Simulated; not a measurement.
**Al2H2 (triplet): one geometry, many settings at distance Al1–H3 = 1.712 Å**

What do other methods and options give for Al2H2 (triplet) at this geometry, and how long do they take?

The runs use an electronic-structure code, Gaussian basis; the settings change from run to run.

20 further runs of the same task are left out: 16 that didn't finish, 4 set aside as unsound or not needed.

**1. The geometry**

The geometry derives from a PBE0/def2-TZVP stationary point (not a proven minimum). One bond is set to the value named and the two fragments are kept rigid.

4 atoms, charge 0, spin multiplicity 3.

Atoms are counted from 1 here; the program's logs count them from 0.

Bond lengths: Al1–Al2 2.300 Å, Al1–H3 1.712 Å, Al2–H4 1.575 Å. Angles: Al2–Al1–H3 180.0°, Al1–Al2–H4 180.0°.

**2. NEVPT2(2,5)/STO-3G**

in.yaml reads:

```yaml
crystal:
  periodic: [false, false, false]
  atoms:
    - {symbol: Al, position_ang: [0.000000, 0.000000, 1.115642]}
    - {symbol: Al, position_ang: [0.000000, 0.000000, -1.184370]}
    - {symbol: H, position_ang: [0.000000, 0.000000, 2.827642]}
    - {symbol: H, position_ang: [0.000000, 0.000000, -2.758913]}
basis:
  gaussian: {orbitals: STO-3G, point_charges: [{charge: 1.00, position_ang: [4.812, -0.876, -0.716]}]}
magnetization: {spin_polarized: false, initial_magnetization: 2}
correlation: {method: sc_nevpt2, electrons: all, active_space: {window: {electrons: 2, orbitals: 5}, states: [{multiplicity: 3, weights: [0.5, 1]}], root: 1}}
scf: {lower_state_search: off}
output: {forces: true}
```

Launch:

```sh
$ dft run in.yaml --threads 1 --pin off --events-out ev --progress --plain --max-ram 2393MiB
```

Log, shortened:

```text
Functional definition: HF
  name "HF"
  cite "Fock, Z. Phys. 61, 126 (1930) doi:10.1007/BF01340294"
  parent pbe
[...]
322 factors; integrals over basis functions are off by at most 3.3e-8 eV
[...]
mean field -13031.29408656 eV, -478.8912247527 hartree, gradient 3.5e-6 eV, S^2 2.000000; 0 other end points of the search recorded, 0 dependent functions left out
reference -13031.29408656 eV, -478.8912247527 hartree; 15, 13 occupied and 5, 7 virtual orbitals, 322 factors
state -13031.83581815 eV, -478.9111330213 hartree
state -13031.23748172 eV, -478.8891445632 hartree
state -13031.83581815 eV, -478.9111330213 hartree; corrected -13033.71797682 eV, -478.9803010768 hartree
state -13031.23748172 eV, -478.8891445632 hartree; corrected -13033.14930182 eV, -478.9594026561 hartree
[...]
Total energy: -13033.14930182 eV, -478.9594026561 hartree
Atom 0 at     0.000000     0.000000     1.115642 Å, force     0.069291    -0.012614     3.399476 eV/Å
Atom 1 at     0.000000     0.000000    -1.184370 Å, force    -0.046062     0.008385    -1.919266 eV/Å
Atom 2 at     0.000000     0.000000     2.827642 Å, force    -0.064997     0.011832    -1.461372 eV/Å
Atom 3 at     0.000000     0.000000    -2.758913 Å, force     0.001579    -0.000287    -0.001161 eV/Å
Dipole moment:    -0.092434     0.016827    -0.060901 e Å
Checks for a lower state left out: stability, starts, cluster_reference, orbital_swaps, neighbouring_geometries, increment
```

Wall time 0.91 s (1 thread of AMD EPYC 7R43, shared host).

From the report: 25 determinants; active occupations (of the averaged states) 0.97, 0.67, 0.31, 0.02, 0.02.

**3. CCSD(T) on UHF/aug-cc-pVDZ**

in.yaml reads:

```yaml
crystal:
  periodic: [false, false, false]
  atoms:
    - {symbol: Al, position_ang: [0.000000, 0.000000, 1.115642]}
    - {symbol: Al, position_ang: [0.000000, 0.000000, -1.184370]}
    - {symbol: H, position_ang: [0.000000, 0.000000, 2.827642]}
    - {symbol: H, position_ang: [0.000000, 0.000000, -2.758913]}
basis:
  gaussian: {orbitals: aug-cc-pVDZ}
magnetization: {spin_polarized: true, initial_magnetization: 2}
correlation: {method: ccsd_t, electrons: outside_noble_gas}
scf: {lower_state_search: off}
output: {forces: true}
```

Same command.

Log, shortened:

```text
Functional definition: HF
  name "HF"
  cite "Fock, Z. Phys. 61, 126 (1930) doi:10.1007/BF01340294"
  parent pbe
[...]
712 factors; integrals over basis functions are off by at most 9.1e-4 eV
[...]
mean field -13195.30003677 eV, -484.9183322558 hartree, gradient 2.2e-6 eV, S^2 2.022773; 0 other end points of the search recorded, 0 dependent functions left out
10 core orbitals not correlated: weight in the atoms' cores, before any rotation towards them, 1.000 or more for the frozen orbitals, at most 0.000 for the correlated occupied ones
reference -13195.30003677 eV, -484.9183322558 hartree; 5, 3 occupied and 57, 59 virtual orbitals, 712 factors
second order -2.87082577 eV of doubles, -0.00000000 eV of singles
cycle   1  -3.47511150 eV  change   -6.0e-1 eV  update   7.6e-2
[...]
cycle  13  -3.74986508 eV  change   -6.9e-7 eV  update   1.0e-6
perturbative correction -0.13693836 eV, -0.0050323920 hartree
[...]
Total energy: -13199.18684021 eV, -485.0611696477 hartree
Atom 0 at     0.000000     0.000000     1.115642 Å, force     0.000000     0.000000     1.804225 eV/Å
Atom 1 at     0.000000     0.000000    -1.184370 Å, force     0.000000    -0.000000    -0.368122 eV/Å
Atom 2 at     0.000000     0.000000     2.827642 Å, force    -0.000000     0.000000    -1.335563 eV/Å
Atom 3 at     0.000000     0.000000    -2.758913 Å, force     0.000000    -0.000000    -0.100540 eV/Å
Dipole moment:    -0.000000    -0.000000    -0.045162 e Å
Checks for a lower state left out: starts, cluster_reference, orbital_swaps, neighbouring_geometries, increment
```

Wall time 19 s (1 thread of AMD EPYC 7R43, shared host); peak memory 0.38 GiB.

From the report: ⟨S²⟩ of the determinant 2.023 (pure triplet: 2.00); correlation -3.8868 eV; T1 0.021; largest double amplitude 0.04.

**4. CASSCF(6,5)/cc-pVDZ**

in.yaml reads:

```yaml
crystal:
  periodic: [false, false, false]
  atoms:
    - {symbol: Al, position_ang: [0.000000, 0.000000, 1.115642]}
    - {symbol: Al, position_ang: [0.000000, 0.000000, -1.184370]}
    - {symbol: H, position_ang: [0.000000, 0.000000, 2.827642]}
    - {symbol: H, position_ang: [0.000000, 0.000000, -2.758913]}
basis:
  gaussian: {orbitals: cc-pVDZ, fitting: {mean_field: def2-universal-jkfit}}
magnetization: {spin_polarized: false, initial_magnetization: 2}
correlation: {active_space: {window: {electrons: 6, orbitals: 5}}}
```

The command is unchanged.

Log:

```text
Functional definition: HF
  name "HF"
  cite "Fock, Z. Phys. 61, 126 (1930) doi:10.1007/BF01340294"
  parent pbe
  exchange = exact_x
  correlation = 0
292 factors; integrals over basis functions are off by at most 3.9e-1 eV
mean field evaluation 1: about -13194.3336 eV, gradient 9.0e0 eV
mean field evaluation 2: about -13195.0789 eV, gradient 2.9e0 eV
mean field evaluation 4: about -13195.1591 eV, gradient 6.1e-2 eV
mean field -13195.15912004 eV, -484.9131536614 hartree, gradient 2.1e-6 eV, S^2 2.000000; 0 other end points of the search recorded, 0 dependent functions left out
reference -13195.15912004 eV, -484.9131536614 hartree; 15, 13 occupied and 31, 33 virtual orbitals, 292 factors
state -13195.63581349 eV, -484.9306718224 hartree
Total energy: -13195.63581349 eV, -484.9306718224 hartree
```

Wall time 1.3 s (1 thread of AMD EPYC 7R43, shared host).

From the report: 100 determinants; active occupations 2.00, 1.96, 1.00, 1.00, 0.04.

**5. BCCD on UHF/6-31G**

in.yaml reads:

```yaml
crystal:
  periodic: [false, false, false]
  atoms:
    - {symbol: Al, position_ang: [0.000000, 0.000000, 1.115642]}
    - {symbol: Al, position_ang: [0.000000, 0.000000, -1.184370]}
    - {symbol: H, position_ang: [0.000000, 0.000000, 2.827642]}
    - {symbol: H, position_ang: [0.000000, 0.000000, -2.758913]}
basis:
  gaussian: {orbitals: 6-31G}
magnetization: {spin_polarized: true, initial_magnetization: 2}
correlation: {method: bccd, electrons: outside_noble_gas}
output: {forces: true}
```

Same command.

Log, shortened:

```text
Functional definition: HF
  name "HF"
  cite "Fock, Z. Phys. 61, 126 (1930) doi:10.1007/BF01340294"
  parent pbe
[...]
340 factors; integrals over basis functions are off by at most 1.3e-4 eV
[...]
mean field -13193.54400765 eV, -484.8537993758 hartree, gradient 1.4e-6 eV, S^2 2.032456; 5 other end points of the search recorded, 0 dependent functions left out
determinant -13193.54400765 eV, -484.8537993758 hartree, with singles and doubles -13195.79553759 eV, -484.9365415751 hartree
determinant -13191.47755151 eV, -484.7778585133 hartree, with singles and doubles -13193.71875552 eV, -484.8602212414 hartree
determinant -13191.31312255 eV, -484.7718158604 hartree, with singles and doubles -13193.30555662 eV, -484.8450364620 hartree
determinant -13190.34748542 eV, -484.7363293505 hartree, with singles and doubles -13193.03760032 eV, -484.8351892499 hartree
10 core orbitals not correlated: weight in the atoms' cores, before any rotation towards them, 1.000 or more for the frozen orbitals, at most 0.000 for the correlated occupied ones
reference -13193.54400765 eV, -484.8537993758 hartree; 5, 3 occupied and 15, 17 virtual orbitals, 340 factors
second order -1.56672496 eV of doubles, -0.00000000 eV of singles
cycle   1  -2.25036093 eV  change    1.2e-3 eV  update   3.4e-3
[...]
cycle  11  -2.24891741 eV  change    1.9e-8 eV  update   3.7e-7
[...]
Total energy: -13195.79292506 eV, -484.9364455661 hartree
Atom 0 at     0.000000     0.000000     1.115642 Å, force    -0.000000     0.000000     1.973833 eV/Å
Atom 1 at     0.000000     0.000000    -1.184370 Å, force    -0.000000     0.000000    -0.504292 eV/Å
Atom 2 at     0.000000     0.000000     2.827642 Å, force     0.000000     0.000000    -1.005679 eV/Å
Atom 3 at     0.000000     0.000000    -2.758913 Å, force     0.000000    -0.000000    -0.463862 eV/Å
Dipole moment:     0.000000    -0.000000    -0.038241 e Å
```

Wall time 3 s (1 thread of AMD EPYC 7R43, shared host).

From the report: ⟨S²⟩ of the determinant 2.032 (pure triplet: 2.00); correlation -2.2489 eV; largest double amplitude 0.10.

**6. HF/cc-pVDZ**

Changes to in.yaml since step 5:

```diff
@@ -8,5 +8,6 @@
 basis:
-  gaussian: {orbitals: 6-31G}
+  gaussian: {orbitals: cc-pVDZ}
 magnetization: {spin_polarized: true, initial_magnetization: 2}
-correlation: {method: bccd, electrons: outside_noble_gas}
-output: {forces: true}
+hamiltonian: {xc: hf}
+scf: {lower_state_search: light}
+output: {forces: true, orbitals: {seedname: orbitals}}
```

Launched as before.

Log, shortened:

```text
Functional definition: HF
  name "HF"
  cite "Fock, Z. Phys. 61, 126 (1930) doi:10.1007/BF01340294"
  parent pbe
[...]
448 factors; integrals over basis functions are off by at most 1.0e-3 eV
[...]
mean field -13195.24258863 eV, -484.9162210755 hartree, gradient 1.9e-5 eV, S^2 2.022456; 0 other end points of the search recorded, 0 dependent functions left out
[...]
reference -13195.24258863 eV, -484.9162210755 hartree; 15, 13 occupied and 31, 33 virtual orbitals, 448 factors
Total energy: -13195.24258863 eV, -484.9162210755 hartree
Atom 0 at     0.000000     0.000000     1.115642 Å, force     0.000000     0.000000     1.565547 eV/Å
Atom 1 at     0.000000     0.000000    -1.184370 Å, force    -0.000000    -0.000000    -0.036397 eV/Å
Atom 2 at     0.000000     0.000000     2.827642 Å, force     0.000000     0.000000    -1.600457 eV/Å
Atom 3 at     0.000000     0.000000    -2.758913 Å, force     0.000000    -0.000000     0.071306 eV/Å
Dipole moment:     0.000000    -0.000000    -0.051875 e Å
```

It took 0.82 s on 1 thread of AMD EPYC 7R43, shared host.

From the report: ⟨S²⟩ of the determinant 2.022 (pure triplet: 2.00).

**7. CCSDT(Q)/B/cc-pVDZ**

Changes to in.yaml since step 6:

```diff
@@ -10,4 +10,3 @@
 magnetization: {spin_polarized: true, initial_magnetization: 2}
-hamiltonian: {xc: hf}
-scf: {lower_state_search: light}
-output: {forces: true, orbitals: {seedname: orbitals}}
+hamiltonian: {xc: {name: r2SCAN}}
+correlation: {method: ccsdt_q_b, electrons: outside_noble_gas, diis_vectors: 12}
```

The command is unchanged.

Log, shortened:

```text
Functional definition: r2SCAN
  name "r2SCAN"
  cite "Furness, Kaplan, Ning, Perdew & Sun, J. Phys. Chem. Lett. 11, 8208 (2020) doi:10.1021/acs.jpclett.0c02405"
  cite "Furness, Kaplan, Ning, Perdew & Sun, J. Phys. Chem. Lett. 11, 9248 (2020) doi:10.1021/acs.jpclett.0c03077"
  parent r2scan
[...]
829 factors; integrals over basis functions are off by at most 1.4e-7 eV
[...]
mean field -13222.11703857 eV, -485.9038388947 hartree, gradient 2.8e-6 eV, S^2 2.019288; 0 other end points of the search recorded, 0 dependent functions left out
10 core orbitals not correlated: weight in the atoms' cores, before any rotation towards them, 1.000 or more for the frozen orbitals, at most 0.000 for the correlated occupied ones
reference -13194.94519144 eV, -484.9052919304 hartree; 5, 3 occupied and 31, 33 virtual orbitals, 829 factors
second order -2.98331206 eV of doubles, -0.15364038 eV of singles
cycle   1  -3.64957185 eV  change   -5.1e-1 eV  update   7.5e-2
[...]
cycle  16  -4.03436361 eV  change    2.9e-7 eV  update   8.3e-7
perturbative correction -0.00796677 eV, -0.0002927735 hartree
Total energy: -13198.98752183 eV, -485.0538448320 hartree
```

Run time: 25 s. Hardware: 1 thread of AMD EPYC 7R43, shared host.

From the report: ⟨S²⟩ of the determinant 2.019 (pure triplet: 2.00); correlation -4.0423 eV; T1 0.019; largest double amplitude 0.09. The orbitals are Kohn-Sham ones, so correlation energy and T1 don't compare with those on Hartree-Fock orbitals.

**8. The runs in one table**

Where basis and cores are those of an earlier UCCSDT(Q)/cc-pVDZ run (-13199.0517 eV), and the state is the same kind, the miss against it is given.

```csv
level,correlated,functions,energy (eV),from UCCSDT(Q) (meV),time
"NEVPT2(2,5)/STO-3G (excited root 1 of an average, beside a point charge)",all,20,-13033.1493,,0.91 s
CCSD(T) on UHF/aug-cc-pVDZ,outside noble gas,72,-13199.1868,,19 s
"CASSCF(6,5)/cc-pVDZ",,46,-13195.6358,3415.9,1.3 s
BCCD on UHF/6-31G,outside noble gas,30,-13195.7929,,3 s
HF/cc-pVDZ,,46,-13195.2426,3809.1,0.82 s
CCSDT(Q)/B/cc-pVDZ (on r2SCAN orbitals),outside noble gas,46,-13198.9875,64.2,25 s
```

**9. What came out**

| quantity | value |
| --- | --- |
| runs | 6 |
| quickest | HF/cc-pVDZ, 0.82 s |
| slowest | CCSDT(Q)/B/cc-pVDZ (on r2SCAN orbitals), 25 s |

In words: Total energies in different bases, with other cores or another treatment of relativity can't be set against each other. CCSDT(Q)/B/cc-pVDZ (on r2SCAN orbitals) took 30 times as long as HF/cc-pVDZ; the jobs differ in more than the method. Hartree-Fock, CASSCF and CASCI lack dynamic correlation by design. Cores frozen from Kohn-Sham orbitals shift the total energy.
